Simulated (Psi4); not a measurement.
**H2O2 (hydrogen peroxide) at CCSD/def2-SVP (sweep point 6)**

What is the vertical ionisation energy of H2O2 (hydrogen peroxide) at CCSD/def2-SVP (sweep point 6)? The job is set up through a Python script.

The calculation is run with Psi4 1.11.

4 further runs of the same task are left out: 4 set aside as unsound or not needed.

**Experimental background.**

Hydrogen peroxide is a twisted chain in which a single O–O bond joins two hydroxyl groups turned out of a common plane. In the gas the O–O bond is 1.4518 ± 0.0006 Å long and the O–H bond 0.962 ± 0.001 Å, with an H–O–O angle of 100.0 ± 0.1° and a dihedral angle of 113.7 ± 0.2° [2]. These are equilibrium parameters, fitted to the rotational constants of HOOH, HOOD and DOOD after coupled-cluster corrections for vibration [2]. They can be compared directly with a computed minimum, though they are not wholly independent of theory.

The measured rotational constants describe the vibrating molecule. For the ground state of HOOH, A, B and C are 301730.35, 26168.41 and 25158.11 MHz, and for DOOD 165084.51, 23328.73 and 22018.50 MHz, all quoted from earlier work [2]. Vibrational averaging places them below the constants of the static equilibrium structure, so a calculation at the minimum should give larger ones.

The two hydroxyl groups can also tunnel through the trans barrier between mirror-image forms, which splits the ground state. In HOOD, studied by submillimetre and far-infrared spectroscopy in a flowing gas of mixed isotopologues at room temperature, the splitting is 173461.54 ± 0.02 MHz [2], or roughly 6 cm⁻¹. The fit includes interaction between the two sublevels and gives each its own constants: A, B and C are 212836.71, 24848.38 and 23397.99 MHz in the lower, and 212665.34, 24812.97 and 23447.92 MHz in the upper, with fit uncertainties below 0.1 MHz [2]. A static calculation has no such splitting; it appears only when the torsional motion is solved on the potential. It also depends strongly on isotope, and in HOOH is roughly twice as large.

The infrared bands belong to H₂O₂ in ices and are doubtful as frequencies of the free molecule. After electron-irradiated water ice had been warmed to 170 K and most of the water had sublimed, the residue showed the asymmetric bend at 1389 cm⁻¹, the symmetric bend at 1454 cm⁻¹ and their combination at 2848 cm⁻¹ [3]. In the crystalline water ice at 12 K the combination band lay at 2851 ± 2 cm⁻¹ and was about 45 cm⁻¹ wide [3]. Hydrogen bonding stiffens the bends, the asymmetric one most, and so puts them well above their gas-phase positions. H₂¹⁸O₂, formed at 10 K in an ice grown from acetylene, ¹⁸O₂ and hydrogen atoms, absorbed at 832 and 1384 cm⁻¹ in reflection–absorption spectra [1]; the lower band is probably the O–O stretch.

Sources

[1] "Formation of complex molecules in translucent clouds: Acetaldehyde, vinyl alcohol, ketene, and ethanol via nonenergetic processing of C2H2 ice" (2020, arXiv:2002.06971)
[2] "Accidental Interaction in the Torsional Spectrum of Singly Deuterated Hydrogen Peroxide HOOD" (2021, arXiv:2105.09186)
[3] "Formation of Hydrogen, Oxygen, and Hydrogen Peroxide in Electron Irradiated Crystalline Water Ice" (2005, arXiv:astro-ph/0511548)

The runs below aren't set against these values.

## (1) The system as given

H2O2: 4 atoms, total charge 0, spin state singlet. As SMILES, `OO`. The shape is that of a PBE0-D4/def2-TZVP optimisation.

Bond lengths: O1–O2 1.426 Å, O1–H3 0.965 Å, O2–H4 0.965 Å. Angles: O1–O2–H4 101.1°, O2–O1–H3 101.1°.

## (2) The energy at CCSD/def2-SVP (sweep point 6)

File job.py:

```python
import psi4

psi4.set_memory(1600000000)
psi4.set_num_threads(1)
psi4.set_output_file('psi4.out', False)

m = psi4.geometry("""
0 1
O     -0.486800    -0.581100     0.030600
O      0.048300     0.728400     0.206900
H      0.186400    -1.117000     0.467400
H      0.252100     0.969800    -0.704900
units angstrom
symmetry c1
""")

options = {'basis': 'def2-SVP', 'puream': True, 'scf_type': 'pk', 'num_frozen_docc': 2, 'd_convergence': 1e-08, 'e_convergence': 1e-08}
psi4.set_options(options)

e_tot, wfn = psi4.energy("ccsd", molecule=m, return_wfn=True)
print(f'total energy {e_tot:.8f} hartree = {e_tot * 27.211386:.5f} eV')
for k, v in sorted(psi4.core.scalar_variables().items()):
    print(f'{k:45s} {v:18.10f}')
```

The run is started by

```console
$ python job.py
```

psi4.out, shortened:

```text
[...]
  Running in c1 symmetry.
[...]
  Nuclear repulsion =   37.283118773714371
[...]
  Multiplicity = 1
[...]
  Nalpha       = 9
  Nbeta        = 9
[...]
    Number of basis functions: 38
[...]
   @RHF iter   1:  -150.60642377110193   -7.07712e-01   8.02928e-03 DIIS/ADIIS
[...]
   @RHF iter  12:  -150.65095883456971   -4.26326e-13   5.79504e-09 DIIS
[...]
    Orbital Energies [Eh]
    ---------------------
    Doubly Occupied:
       1A    -20.616663     2A    -20.616471     3A     -1.463817
       4A     -1.184505     5A     -0.716348     6A     -0.707051
       7A     -0.611519     8A     -0.511086     9A     -0.478542
[...]
  @RHF Final Energy:  -150.65095883456971
   => Energetics <=
    Nuclear Repulsion Energy =             37.2831187737143708
    One-Electron Energy =                -282.0561509656616863
    Two-Electron Energy =                  94.1220733573776158
    Total Energy =                       -150.6509588345697068
[...]
 Multipole Moments:
 ------------------------------------------------------------------------------------
     Multipole            Electronic (a.u.)      Nuclear  (a.u.)        Total (a.u.)
 ------------------------------------------------------------------------------------
 L = 1.  Multiply by 2.5417464519 to convert [e a0] to [Debye]
 Dipole X            :         -0.1030429            0.7731780            0.6701351
 Dipole Y            :          0.0346261           -0.2596362           -0.2250101
 Dipole Z            :          0.0558266           -0.4187680           -0.3629414
 Magnitude           :                                                    0.7946301
[...]
      * MP2 total energy                      = -151.034290466444475
[...]
      * CCSD total energy                     = -151.048912268699240
```

Standard output:

```text
total energy -151.04891227 hartree = -4110.25026 eV
CC D1 DIAGNOSTIC                                    0.0215071084
CC D2 DIAGNOSTIC                                    0.1702561802
CC NEW D1 DIAGNOSTIC                                0.0215071084
CC T1 DIAGNOSTIC                                    0.0091174727
CCSD CORRELATION ENERGY                            -0.3979534341
CCSD DOUBLES ENERGY                                -0.3979534341
CCSD ITERATIONS                                    14.0000000000
CCSD OPPOSITE-SPIN CORRELATION ENERGY              -0.3128876154
CCSD SAME-SPIN CORRELATION ENERGY                  -0.0850658188
CCSD SINGLES ENERGY                                 0.0000000000
CCSD TOTAL ENERGY                                -151.0489122687
CURRENT CORRELATION ENERGY                         -0.3979534341
CURRENT ENERGY                                   -151.0489122687
CURRENT REFERENCE ENERGY                         -150.6509588346
DD SOLVATION ENERGY                                 0.0000000000
HF KINETIC ENERGY                                 150.3559339295
HF POTENTIAL ENERGY                              -301.0068927641
HF TOTAL ENERGY                                  -150.6509588346
HF VIRIAL RATIO                                     2.0019621767
MP2 CORRELATION ENERGY                             -0.3833316319
MP2 DOUBLES ENERGY                                 -0.3833316319
MP2 OPPOSITE-SPIN CORRELATION ENERGY               -0.2855988787
MP2 SAME-SPIN CORRELATION ENERGY                   -0.0977327532
MP2 SINGLES ENERGY                                 -0.0000000000
MP2 TOTAL ENERGY                                 -151.0342904664
NUCLEAR REPULSION ENERGY                           37.2831187737
ONE-ELECTRON ENERGY                              -282.0561509657
PCM POLARIZATION ENERGY                             0.0000000000
PE ENERGY                                           0.0000000000
SCF ITERATION ENERGY                             -150.6509588346
SCF ITERATIONS                                     12.0000000000
SCF TOTAL ENERGY                                 -150.6509588346
TWO-ELECTRON ENERGY                                94.1220733574
```

Run time: 1.7 s. Hardware: 1 thread of Intel Xeon 6975P-C (Granite Rapids), shared host; peak memory 0.2 GiB.

## (3) The doublet cation at the same level

File run.py:

```python
import psi4

psi4.set_memory('1600 MB')
psi4.set_num_threads(1)
psi4.set_output_file('psi4.out', False)

geom = psi4.geometry("""
1 2
O     -0.486800    -0.581100     0.030600
O      0.048300     0.728400     0.206900
H      0.186400    -1.117000     0.467400
H      0.252100     0.969800    -0.704900
symmetry c1
""")

psi4.set_options({
    'basis': 'def2-SVP',
    'reference': 'uhf',
    'puream': True,
    'scf_type': 'pk',
    'num_frozen_docc': 2,
    'd_convergence': 1e-08,
    'e_convergence': 1e-08,
    'maxiter': 150,
})

e_tot, wfn = psi4.energy('ccsd', molecule=geom, return_wfn=True)
print('E =', round(e_tot, 9))
for k, v in sorted(psi4.core.scalar_variables().items()):
    print(f'{k:45s} {v:18.10f}')
```

The run is started by

```console
$ python run.py
```

psi4.out, shortened:

```text
[...]
  Running in c1 symmetry.
[...]
  Nuclear repulsion =   37.283118773714371
[...]
  Multiplicity = 2
[...]
  Nalpha       = 9
  Nbeta        = 8
[...]
    Number of basis functions: 38
[...]
   @UHF iter   1:  -150.17136840639549   -2.72657e-01   9.57971e-03 DIIS/ADIIS
[...]
   @UHF iter  22:  -150.23568941630890    1.00897e-11   5.29186e-09 DIIS
[...]
   @S^2 Observed:                7.666782660E-01
[...]
    Orbital Energies [Eh]
    ---------------------
    Alpha Occupied:
       1A    -21.095730     2A    -21.095512     3A     -1.921522
       4A     -1.638145     5A     -1.169778     6A     -1.134364
       7A     -1.063976     8A     -0.976700     9A     -0.949330
    Alpha Virtual:
      10A     -0.150013    11A     -0.099000    12A     -0.041293
      13A      0.480261    14A      0.481852    15A      0.716335
      16A      0.752653    17A      0.807840    18A      0.836836
      19A      0.895218    20A      0.915777    21A      1.076205
      22A      1.151878    23A      1.230729    24A      1.270923
      25A      1.412277    26A      1.578715    27A      2.132681
[...]
  @UHF Final Energy:  -150.23568941630890
   => Energetics <=
    Nuclear Repulsion Energy =             37.2831187737143708
    One-Electron Energy =                -274.4946749374389583
    Two-Electron Energy =                  86.9758667474156795
    Total Energy =                       -150.2356894163089009
  UHF NO Occupations:
  HONO-2 :    7  A 1.9990585
  HONO-1 :    8  A 1.9933704
[...]
 Multipole Moments:
 ------------------------------------------------------------------------------------
     Multipole            Electronic (a.u.)      Nuclear  (a.u.)        Total (a.u.)
 ------------------------------------------------------------------------------------
 L = 1.  Multiply by 2.5417464519 to convert [e a0] to [Debye]
 Dipole X            :         -0.0630811            0.7731780            0.7100968
 Dipole Y            :          0.0212285           -0.2596362           -0.2384077
 Dipole Z            :          0.0341887           -0.4187680           -0.3845793
 Magnitude           :                                                    0.8420077
[...]
      * MP2 total energy                      = -150.629586669429358
[...]
      * CCSD total energy                     = -150.635872928377381
```

On the terminal:

```text
E = -150.635872928
CC D1 DIAGNOSTIC                                    0.0000000000
CC D2 DIAGNOSTIC                                    0.0000000000
CC NEW D1 DIAGNOSTIC                                0.0000000000
CC T1 DIAGNOSTIC                                    0.0225344992
CCSD CORRELATION ENERGY                            -0.4001835121
CCSD DOUBLES ENERGY                                -0.4001835121
CCSD ITERATIONS                                    21.0000000000
CCSD OPPOSITE-SPIN CORRELATION ENERGY              -0.3102063886
CCSD SAME-SPIN CORRELATION ENERGY                  -0.0899771235
CCSD SINGLES ENERGY                                -0.0000000000
CCSD TOTAL ENERGY                                -150.6358729284
CURRENT CORRELATION ENERGY                         -0.4001835121
CURRENT ENERGY                                   -150.6358729284
CURRENT REFERENCE ENERGY                         -150.2356894163
DD SOLVATION ENERGY                                 0.0000000000
HF KINETIC ENERGY                                 149.8739317559
HF POTENTIAL ENERGY                              -300.1096211722
HF TOTAL ENERGY                                  -150.2356894163
HF VIRIAL RATIO                                     2.0024137464
MP2 CORRELATION ENERGY                             -0.3938972531
MP2 DOUBLES ENERGY                                 -0.3938972531
MP2 OPPOSITE-SPIN CORRELATION ENERGY               -0.2877289029
MP2 SAME-SPIN CORRELATION ENERGY                   -0.1061683502
MP2 SINGLES ENERGY                                 -0.0000000000
MP2 TOTAL ENERGY                                 -150.6295866694
NUCLEAR REPULSION ENERGY                           37.2831187737
ONE-ELECTRON ENERGY                              -274.4946749374
PCM POLARIZATION ENERGY                             0.0000000000
PE ENERGY                                           0.0000000000
SCF ITERATION ENERGY                             -150.2356894163
SCF ITERATIONS                                     22.0000000000
SCF TOTAL ENERGY                                 -150.2356894163
TWO-ELECTRON ENERGY                                86.9758667474
```

Wall time 2.9 s (1 thread of Intel Xeon 6975P-C (Granite Rapids), shared host); peak memory 0.2 GiB.

## (4) Outcome

At CCSD/def2-SVP (sweep point 6), 2 core orbitals frozen:

| quantity | value |
| --- | --- |
| singlet H2O2: total energy | -151.04891 Eh |
| singlet H2O2: HOMO energy (Hartree–Fock orbitals) | -13.02 eV |
| singlet H2O2: LUMO energy (Hartree–Fock orbitals) | 4.91 eV |
| singlet H2O2: HOMO–LUMO gap (Hartree–Fock orbitals) | 17.94 eV |
| singlet H2O2: correlation energy (2 core orbitals frozen) | -398.0 mEh |
| singlet H2O2: T1 diagnostic | 0.009 |
| doublet cation: total energy | -150.63587 Eh |
| doublet cation: HOMO energy (Hartree–Fock orbitals) (highest over α and β) | -22.24 eV |
| doublet cation: LUMO energy (Hartree–Fock orbitals) (lowest over α and β) | -9.75 eV |
| doublet cation: correlation energy (2 core orbitals frozen) | -400.2 mEh |
| doublet cation: ⟨S²⟩ of the reference determinant | 0.767 |
| doublet cation: T1 diagnostic | 0.023 |
| vertical ionisation energy (to the doublet cation) | 11.239 eV |

What this shows: Removing an electron at fixed nuclei costs 11.24 eV (1084 kJ/mol).
